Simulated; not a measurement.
# H3O (doublet): inputs that go wrong at distance O1–H3 along a hydrogen transfer = 0.960 Å

2 inputs are run for H3O (doublet) as typed; the log has to tell whether the result can be used and what must change.

Method: the settings change from run to run; program: unnamed code, Gaussian basis.

## (1) What is computed

The geometry derives from fragments relaxed apart (PBE0/def2-TZVP) and kept rigid, so it is no stationary point. A hydrogen atom is moved between rigid fragments.

4 atoms, charge 0, spin multiplicity 2.

Atoms are counted from 1 here; the program's logs count them from 0.

Bond lengths: O1–H2 0.960 Å, O1–H3 0.960 Å. Angles: H2–O1–H3 105.1°.

## (2) Input 1

Input file in.yaml:

```yaml
crystal:
  periodic: [false, false, false]
  atoms:
    - {symbol: O, position_ang: [-0.152979, -0.049094, 0.000000]}
    - {symbol: H, position_ang: [-0.402288, 0.877481, 0.000000]}
    - {symbol: H, position_ang: [0.806550, -0.049094, 0.000000]}
    - {symbol: H, position_ang: [2.024021, -0.049094, 0.000000]}
basis:
  gaussian: {orbitals: 6-31G}
magnetization: {spin_polarized: false, initial_magnetization: 1}
correlation: {active_space: {window: {electrons: 1, orbitals: 2}, states: [{multiplicity: 2, weights: [0.5, 0.5, 0.5, 1]}], root: 3}}
```

Run with:

```bash
$ dft run in.yaml --threads 1 --pin off --events-out ev --progress --plain --max-ram 2393MiB
```

Log:

```text
Functional definition: HF
  name "HF"
  cite "Fock, Z. Phys. 61, 126 (1930) doi:10.1007/BF01340294"
  parent pbe
  exchange = exact_x
  correlation = 0
270 factors; integrals over basis functions are off by at most 2.2e-8 eV
mean field evaluation 1: about -2078.4830 eV, gradient 2.9e1 eV
mean field evaluation 2: about -2078.4838 eV, gradient 2.9e1 eV
mean field evaluation 4: about -2080.5804 eV, gradient 2.6e0 eV
mean field evaluation 8: about -2080.6265 eV, gradient 8.9e-2 eV
mean field -2080.62657469 eV, -76.4616163207 hartree, gradient 1.5e-6 eV, S^2 0.750000; 0 other end points of the search recorded, 0 dependent functions left out
reference -2080.62657469 eV, -76.4616163207 hartree; 6, 5 occupied and 9, 10 virtual orbitals, 270 factors
Error: 4 states are sought, and the space of determinants holds 2 states of this symmetry and spin
```

Run time: 0.06 s. Hardware: 1 thread of Arm Neoverse V1, shared host.

What is wrong: The run stopped with an error. It says: «4 states are sought, and the space of determinants holds 2 states of this symmetry and spin». Cure: ask for fewer states or enlarge the space.

## (3) Input 2

Input file in.yaml:

```yaml
crystal:
  periodic: [false, false, false]
  atoms:
    - {symbol: O, position_ang: [-0.289084, -0.092773, 0.000000]}
    - {symbol: H, position_ang: [-0.760204, 1.658176, 0.000000]}
    - {symbol: H, position_ang: [1.524138, -0.092773, 0.000000]}
    - {symbol: H, position_ang: [3.824792, -0.092773, 0.000000]}
basis:
  gaussian: {orbitals: cc-pVDZ, fitting: {mean_field: def2-universal-jkfit}, point_charges: [{charge: 1.00, position_ang: [4.928, 0.907, -0.926]}]}
magnetization: {spin_polarized: false, initial_magnetization: 1}
correlation: {method: fic_mrcisd_q, electrons: valence, active_space: {window: {electrons: 5, orbitals: 6}, states: [{multiplicity: 2, weights: [1, 0.5, 1, 1]}, {multiplicity: 4, weights: [1]}]}}
```

The command is unchanged.

Log:

```text
Functional definition: HF
  name "HF"
  cite "Fock, Z. Phys. 61, 126 (1930) doi:10.1007/BF01340294"
  parent pbe
  exchange = exact_x
  correlation = 0
131 factors; integrals over basis functions are off by at most 7.1e-1 eV
mean field evaluation 1: about -2071.6039 eV, gradient 1.3e1 eV
mean field evaluation 2: about -2072.4165 eV, gradient 4.2e0 eV
mean field evaluation 4: about -2072.6211 eV, gradient 3.9e0 eV
mean field evaluation 8: about -2072.7670 eV, gradient 4.7e-1 eV
mean field evaluation 16: about -2072.6880 eV, gradient 1.4e0 eV
mean field evaluation 32: about -2069.1590 eV, gradient 7.4e0 eV
mean field -2072.76942242 eV, -76.1728713004 hartree, gradient 2.5e-6 eV, S^2 0.750000; 6 other end points of the search recorded, 0 dependent functions left out
reference -2072.76942242 eV, -76.1728713004 hartree; 6, 5 occupied and 23, 24 virtual orbitals, 131 factors
state -2077.18557103 eV, -76.3351617684 hartree
state -2076.11580497 eV, -76.2958485909 hartree
state -2075.35212720 eV, -76.2677839504 hartree
state -2073.69241660 eV, -76.2067907108 hartree
contracted CI cycle   1: correlation 0.00000000 eV, 0.0000000000 hartree, residual 2.06e1 eV
contracted CI cycle   2: correlation -3.51925965 eV, -0.1293304068 hartree, residual 2.42e0 eV
contracted CI cycle   3: correlation -3.58506502 eV, -0.1317487094 hartree, residual 5.72e-1 eV
contracted CI cycle   4: correlation -3.58930018 eV, -0.1319043486 hartree, residual 1.79e-1 eV
contracted CI cycle   5: correlation -3.58983551 eV, -0.1319240218 hartree, residual 8.44e-2 eV
contracted CI cycle   6: correlation -3.58997153 eV, -0.1319290202 hartree, residual 4.48e-2 eV
contracted CI cycle   7: correlation -3.59000123 eV, -0.1319301119 hartree, residual 1.72e-2 eV
contracted CI cycle   8: correlation -3.59000545 eV, -0.1319302668 hartree, residual 6.63e-3 eV
contracted CI cycle   9: correlation -3.59000641 eV, -0.1319303020 hartree, residual 4.95e-3 eV
contracted CI cycle  10: correlation -3.59000700 eV, -0.1319303237 hartree, residual 3.59e-3 eV
contracted CI cycle  11: correlation -3.59000724 eV, -0.1319303325 hartree, residual 1.79e-3 eV
contracted CI cycle  12: correlation -3.59000729 eV, -0.1319303344 hartree, residual 8.03e-4 eV
state -2077.18557103 eV, -76.3351617684 hartree; corrected -2080.90267612 eV, -76.4717628608 hartree
contracted CI cycle   1: correlation 0.00000000 eV, 0.0000000000 hartree, residual 2.04e1 eV
contracted CI cycle   2: correlation -3.45986043 eV, -0.1271475258 hartree, residual 2.26e0 eV
contracted CI cycle   3: correlation -3.51926539 eV, -0.1293306175 hartree, residual 5.16e-1 eV
contracted CI cycle   4: correlation -3.52279082 eV, -0.1294601748 hartree, residual 1.43e-1 eV
contracted CI cycle   5: correlation -3.52312227 eV, -0.1294723552 hartree, residual 5.35e-2 eV
contracted CI cycle   6: correlation -3.52317415 eV, -0.1294742620 hartree, residual 2.54e-2 eV
contracted CI cycle   7: correlation -3.52318594 eV, -0.1294746951 hartree, residual 1.26e-2 eV
contracted CI cycle   8: correlation -3.52319017 eV, -0.1294748507 hartree, residual 9.01e-3 eV
contracted CI cycle   9: correlation -3.52319360 eV, -0.1294749767 hartree, residual 9.89e-3 eV
contracted CI cycle  10: correlation -3.52319637 eV, -0.1294750785 hartree, residual 7.52e-3 eV
contracted CI cycle  11: correlation -3.52319762 eV, -0.1294751245 hartree, residual 4.13e-3 eV
contracted CI cycle  12: correlation -3.52319790 eV, -0.1294751348 hartree, residual 1.75e-3 eV
contracted CI cycle  13: correlation -3.52319796 eV, -0.1294751368 hartree, residual 8.13e-4 eV
state -2076.11580497 eV, -76.2958485909 hartree; corrected -2079.76212628 eV, -76.4298484274 hartree
contracted CI cycle   1: correlation 0.00000000 eV, 0.0000000000 hartree, residual 2.04e1 eV
contracted CI cycle   2: correlation -3.46878705 eV, -0.1274755728 hartree, residual 2.16e0 eV
contracted CI cycle   3: correlation -3.52348134 eV, -0.1294855509 hartree, residual 4.47e-1 eV
contracted CI cycle   4: correlation -3.52614192 eV, -0.1295833256 hartree, residual 1.26e-1 eV
contracted CI cycle   5: correlation -3.52641828 eV, -0.1295934816 hartree, residual 5.85e-2 eV
contracted CI cycle   6: correlation -3.52648884 eV, -0.1295960746 hartree, residual 3.35e-2 eV
contracted CI cycle   7: correlation -3.52651149 eV, -0.1295969067 hartree, residual 1.96e-2 eV
contracted CI cycle   8: correlation -3.52652148 eV, -0.1295972740 hartree, residual 1.59e-2 eV
contracted CI cycle   9: correlation -3.52652843 eV, -0.1295975296 hartree, residual 1.17e-2 eV
contracted CI cycle  10: correlation -3.52653115 eV, -0.1295976294 hartree, residual 5.94e-3 eV
contracted CI cycle  11: correlation -3.52653183 eV, -0.1295976545 hartree, residual 2.86e-3 eV
contracted CI cycle  12: correlation -3.52653198 eV, -0.1295976599 hartree, residual 1.38e-3 eV
state -2075.35212720 eV, -76.2677839504 hartree; corrected -2079.00303924 eV, -76.4019524933 hartree
contracted CI cycle   1: correlation 0.00000000 eV, 0.0000000000 hartree, residual 2.05e1 eV
contracted CI cycle   2: correlation -3.55135672 eV, -0.1305099523 hartree, residual 2.56e0 eV
contracted CI cycle   3: correlation -3.62879828 eV, -0.1333558773 hartree, residual 6.53e-1 eV
contracted CI cycle   4: correlation -3.63627535 eV, -0.1336306545 hartree, residual 3.29e-1 eV
contracted CI cycle   5: correlation -3.63921893 eV, -0.1337388288 hartree, residual 2.94e-1 eV
contracted CI cycle   6: correlation -3.64193574 eV, -0.1338386699 hartree, residual 3.07e-1 eV
contracted CI cycle   7: correlation -3.64421679 eV, -0.1339224971 hartree, residual 2.28e-1 eV
contracted CI cycle   8: correlation -3.64503484 eV, -0.1339525597 hartree, residual 9.68e-2 eV
contracted CI cycle   9: correlation -3.64516657 eV, -0.1339574007 hartree, residual 3.57e-2 eV
contracted CI cycle  10: correlation -3.64518683 eV, -0.1339581453 hartree, residual 1.64e-2 eV
contracted CI cycle  11: correlation -3.64519184 eV, -0.1339583292 hartree, residual 8.57e-3 eV
contracted CI cycle  12: correlation -3.64519285 eV, -0.1339583666 hartree, residual 3.05e-3 eV
contracted CI cycle  13: correlation -3.64519301 eV, -0.1339583723 hartree, residual 1.44e-3 eV
state -2073.69241660 eV, -76.2067907108 hartree; corrected -2077.49189201 eV, -76.3464188570 hartree
state -2075.84540775 eV, -76.2859116762 hartree
contracted CI cycle   1: correlation 0.00000000 eV, 0.0000000000 hartree, residual 2.04e1 eV
contracted CI cycle   2: correlation -3.44939496 eV, -0.1267629267 hartree, residual 2.17e0 eV
contracted CI cycle   3: correlation -3.50433385 eV, -0.1287818938 hartree, residual 4.66e-1 eV
contracted CI cycle   4: correlation -3.50710391 eV, -0.1288836915 hartree, residual 1.21e-1 eV
contracted CI cycle   5: correlation -3.50733640 eV, -0.1288922352 hartree, residual 4.45e-2 eV
contracted CI cycle   6: correlation -3.50737327 eV, -0.1288935904 hartree, residual 2.06e-2 eV
contracted CI cycle   7: correlation -3.50738044 eV, -0.1288938538 hartree, residual 8.90e-3 eV
contracted CI cycle   8: correlation -3.50738215 eV, -0.1288939165 hartree, residual 5.28e-3 eV
contracted CI cycle   9: correlation -3.50738313 eV, -0.1288939528 hartree, residual 5.43e-3 eV
contracted CI cycle  10: correlation -3.50738403 eV, -0.1288939857 hartree, residual 4.31e-3 eV
contracted CI cycle  11: correlation -3.50738448 eV, -0.1288940023 hartree, residual 2.32e-3 eV
contracted CI cycle  12: correlation -3.50738458 eV, -0.1288940058 hartree, residual 9.98e-4 eV
state -2075.84540775 eV, -76.2859116762 hartree; corrected -2079.47456130 eV, -76.4192806093 hartree
Total energy: -2079.27849596 eV, -76.4120753409 hartree
```

Run time: 3.8 s. Hardware: 1 thread of Arm Neoverse V1, shared host.

Diagnosis: The run converged, which proves nothing about the input. The coordinates are scaled by the bohr-ångström factor. The shortest distance is 1.81 Å, against 0.96 Å in the geometry of step 1. Its energy belongs to another geometry. To mend it, restore the coordinates in ångström.

## (4) How the runs ended

```
input                  level                ended                                                                                        cause    time
    1      CASSCF(1,2)/6-31G  stopped by an error  4 states are sought, and the space of determinants holds 2 states of this symmetry and spin  0.06 s
    2  MRCISD+Q(5,6)/cc-pVDZ            converged                                       the coordinates are scaled by the bohr-ångström factor   3.8 s
```

1 stopped by an error, 1 converged. The input that converges on a wrong geometry or spin is the dangerous one: no error points at it, so geometry and ⟨S²⟩ have to be checked.
